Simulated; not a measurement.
LaAlO3 (cubic perovskite): measured values beside static-lattice DFT from the program (plane waves, PAW), each functional on its own relaxed cell.

Basis and source of the measured values:
- a, V: high temperature; as given in Fedwa El-Mellouhi, Edward N. Brothers, Melissa J. Lucero et al., Physical Review B (2013), arXiv:1211.6371

| quantity | measured | HSE06 | LDA | PBEsol |
|---|---|---|---|---|
| a (Å) | 3.810 | 3.776 | ? | 3.772 |
| V (Å³/atom) | 11.06 | 10.77 | ? | 10.73 |

Q: Some entries are withheld; supply them.

A: 
- a (Å), LDA: 3.738
- V (Å³/atom), LDA: 10.45

Where the basis is not the static lattice, differences also hold thermal and zero-point effects, which the calculations leave out.

Not the usual ambient phase: LaAlO3, cubic perovskite. Unstable at this level: LaAlO3, cubic perovskite with LDA; LaAlO3, cubic perovskite with PBEsol. All cells were relaxed under the symmetry of their starts (and spin orders); stability against distortions was not tested throughout. Spin–orbit coupling is left out wherever it is not named.

Potentials: the earlier of the program's two PAW sets. The files were generated under PBE; for other functionals the program regenerates the frozen cores, and for LDA and PBEsol the local potential too.

The program is a plane-wave DFT code.
